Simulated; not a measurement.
# H₂O (triplet): the correlation ladder at distance H1–H2 along a hydrogen transfer = 0.943 Å, cc-pVDZ, part 2 of 2

Gaussian basis; cc-pVDZ, core rule «outside noble gas», up to 1 orbitals frozen.

### 13 CASSCF and MRCISD+Q, 8 electrons in 6 orbitals

in.yaml

```yaml
crystal:
  periodic: [false, false, false]
  atoms:
    - {symbol: H, position_ang: [0.000000, 0.000000, -0.969667]}
    - {symbol: H, position_ang: [0.000000, 0.000000, -0.026667]}
    - {symbol: O, position_ang: [0.000000, 0.000000, 0.996333]}
basis:
  gaussian: {orbitals: cc-pVDZ}
magnetization: {spin_polarized: false, initial_magnetization: 2}
correlation: {method: fic_mrcisd_q, electrons: outside_noble_gas, active_space: {window: {electrons: 8, orbitals: 6}, shells: [{species: H, l: s, shell: 1}, {species: O, l: s, shell: 2}, {species: O, l: p, shell: 2}]}}
```

On the command line:

```sh
dft run in.yaml --threads 1 --pin off --events-out ev --progress --plain --max-ram 3968MiB --backend cpu
```

What it wrote, cut to the lines that bear on the results:

```text
Functional definition: HF
  name "HF"
  cite "Fock, Z. Phys. 61, 126 (1930) doi:10.1007/BF01340294"
  parent pbe
[...]
355 factors; integrals over basis functions are off by at most 2.3e-7 eV
[...]
mean field -2064.01078905 eV, -75.8509974608 hartree, gradient 9.3e-7 eV, S^2 2.000000; 5 other end points of the search recorded, 0 dependent functions left out
reference -2064.01078905 eV, -75.8509974608 hartree; 6, 4 occupied and 18, 20 virtual orbitals, 355 factors
state -2064.88816885 eV, -75.8832405737 hartree
contracted CI cycle   1: correlation 0.00000000 eV, 0.0000000000 hartree, residual 2.22e1 eV
contracted CI cycle   2: correlation -3.94847768 eV, -0.1451038782 hartree, residual 3.60e0 eV
contracted CI cycle   3: correlation -4.07318462 eV, -0.1496867739 hartree, residual 7.51e-1 eV
contracted CI cycle   4: correlation -4.07945524 eV, -0.1499172148 hartree, residual 1.78e-1 eV
contracted CI cycle   5: correlation -4.07977630 eV, -0.1499290138 hartree, residual 3.71e-2 eV
contracted CI cycle   6: correlation -4.07979039 eV, -0.1499295313 hartree, residual 7.96e-3 eV
contracted CI cycle   7: correlation -4.07979100 eV, -0.1499295540 hartree, residual 1.50e-3 eV
contracted CI cycle   8: correlation -4.07979103 eV, -0.1499295548 hartree, residual 2.89e-4 eV
state -2064.88816885 eV, -75.8832405737 hartree; corrected -2069.12872911 eV, -76.0390782891 hartree
Total energy: -2069.12872911 eV, -76.0390782891 hartree
Checks for a lower state left out: starts, orbital_swaps
```

Run time: 0.48 s. Hardware: 1 thread of AMD EPYC 7R13, shared host.

From the report: 56 determinants; active occupations 2.00, 2.00, 1.97, 1.00, 1.00, 0.03.

### 14 CASSCF and NEVPT2, 8 electrons in 6 orbitals

in.yaml

```yaml
crystal:
  periodic: [false, false, false]
  atoms:
    - {symbol: H, position_ang: [0.000000, 0.000000, -0.969667]}
    - {symbol: H, position_ang: [0.000000, 0.000000, -0.026667]}
    - {symbol: O, position_ang: [0.000000, 0.000000, 0.996333]}
basis:
  gaussian: {orbitals: cc-pVDZ}
magnetization: {spin_polarized: false, initial_magnetization: 2}
correlation: {method: sc_nevpt2, electrons: outside_noble_gas, active_space: {window: {electrons: 8, orbitals: 6}, shells: [{species: H, l: s, shell: 1}, {species: O, l: s, shell: 2}, {species: O, l: p, shell: 2}]}}
```

Launched as before.

What it wrote:

```text
Functional definition: HF
  name "HF"
  cite "Fock, Z. Phys. 61, 126 (1930) doi:10.1007/BF01340294"
  parent pbe
  exchange = exact_x
  correlation = 0
355 factors; integrals over basis functions are off by at most 2.3e-7 eV
mean field evaluation 1: about -2063.4850 eV, gradient 1.0e1 eV
mean field evaluation 2: about -2063.4856 eV, gradient 1.0e1 eV
mean field evaluation 4: about -2063.9763 eV, gradient 2.2e0 eV
mean field evaluation 8: about -2064.0107 eV, gradient 6.7e-2 eV
mean field evaluation 16: about -2061.7641 eV, gradient 3.0e-2 eV
mean field evaluation 32: about -2063.5269 eV, gradient 9.6e0 eV
mean field -2064.01078905 eV, -75.8509974608 hartree, gradient 9.3e-7 eV, S^2 2.000000; 5 other end points of the search recorded, 0 dependent functions left out
reference -2064.01078905 eV, -75.8509974608 hartree; 6, 4 occupied and 18, 20 virtual orbitals, 355 factors
state -2064.88816885 eV, -75.8832405737 hartree
state -2064.88816885 eV, -75.8832405737 hartree; corrected -2068.43926435 eV, -76.0137409266 hartree
Total energy: -2068.43926435 eV, -76.0137409266 hartree
Checks for a lower state left out: starts, orbital_swaps
```

Run time: 0.21 s. Hardware: 1 thread of AMD EPYC 7R13, shared host.

From the report: 56 determinants; active occupations 2.00, 2.00, 1.97, 1.00, 1.00, 0.03.

### 15 Natural occupations

Natural occupations of the CASSCF valence state about the gap (report; correlated orbitals 1 to 6): 2.000, 1.998, 1.973, 1.002, 1.000, 0.027. The count of effectively unpaired electrons, Σ n²(2 − n)², is 2.01; a single determinant of this spin has 2.

### 16 The ladder

The yardstick is UCCSDTQ, where the cluster series has nearly closed. Rows without a time come out of other runs: HF, MP2 and CCSD of CCSD(T), CCSDT of CCSDT(Q), CASSCF and MRCISD of the multireference runs. The times of RCCSD(T), UCCSD(T) include forces.

Differences are taken before rounding.

| method | energy from the lowest RHF (meV) | from UCCSDTQ (meV) | time |
| --- | --- | --- | --- |
| RHF | 0.0 | +5131.7 |  |
| UHF | -323.8 | +4807.9 |  |
| RMP2 | -4585.4 | +546.3 |  |
| UMP2 | -4550.9 | +580.9 |  |
| CISD | -4890.9 | +240.8 | 0.51 s |
| RCCSD | -5046.6 | +85.2 |  |
| UCCSD | -5054.2 | +77.6 |  |
| RCCSD(T) | -5114.4 | +17.3 | 0.76 s |
| UCCSD(T) | -5116.4 | +15.3 | 0.7 s |
| BCCD(T) | -5115.2 | +16.5 | 0.76 s |
| RCCSDT | -5122.9 | +8.8 |  |
| UCCSDT | -5124.2 | +7.5 |  |
| RCCSDT(Q) | -5130.5 | +1.2 | 3.3 s |
| UCCSDT(Q) | -5131.4 | +0.3 | 3 s |
| RCCSDTQ | -5130.8 | +0.9 | 13 s (GPU) |
| UCCSDTQ | -5131.7 | 0 | 18 s (GPU) |
| CASSCF pair | -806.5 | +4325.2 |  |
| NEVPT2 pair | -4652.7 | +479.0 | 0.3 s |
| MRCISD pair | -4944.2 | +187.5 |  |
| MRCISD+Q pair | -5111.8 | +20.0 | 0.54 s |
| CASSCF valence | -877.4 | +4254.3 |  |
| NEVPT2 valence | -4428.5 | +703.2 | 0.21 s |
| MRCISD valence | -4957.2 | +174.6 |  |
| MRCISD+Q valence | -5118.0 | +13.8 | 0.48 s |

Some runs used a GPU and others CPU threads alone; cost is compared among the CPU runs only.

Among the levels timed on like hardware, those that no quicker one beats, quickest first: NEVPT2 valence (0.21 s, +703.2 meV); NEVPT2 pair (0.3 s, +479.0 meV); MRCISD+Q valence (0.48 s, +13.8 meV); UCCSDT(Q) (3 s, +0.3 meV). Runs this short are mostly start-up, so their order is noise.

### 17 What came out

This closing draws on all 2 parts.

| quantity | value |
| --- | --- |
| UCCSDTQ below the RHF energy | -5.1317 eV |
| RMP2 from UCCSDTQ | +546.3 meV |
| UMP2 from UCCSDTQ | +580.9 meV |
| RCCSD from UCCSDTQ | +85.2 meV |
| RCCSD(T) from UCCSDTQ | +17.3 meV |
| UCCSD(T) from UCCSDTQ | +15.3 meV |
| RCCSDT(Q) from UCCSDTQ | +1.2 meV |
| UCCSDT(Q) from UCCSDTQ | +0.3 meV |
| NEVPT2 pair from UCCSDTQ | +479.0 meV |
| MRCISD+Q pair from UCCSDTQ | +20.0 meV |
| NEVPT2 valence from UCCSDTQ | +703.2 meV |
| levels within 1 kcal/mol (43 meV) | RCCSD(T), UCCSD(T), BCCD(T), RCCSDT, UCCSDT, RCCSDT(Q), UCCSDT(Q), RCCSDTQ, MRCISD+Q pair, MRCISD+Q valence |
| T1 diagnostic | 0.026 |
| effectively unpaired electrons | 2.01 |

In words: RCCSD(T) lands +17.3 meV from the yardstick (0.3 % of the correlation energy). One determinant dominates. Of the multireference levels listed MRCISD+Q valence comes nearest in total energy (+13.8 meV), which doesn't show that its space is the better one. These misses are within one basis, not against nature; the frozen cores of restricted and unrestricted runs differ, which can shift their rows.
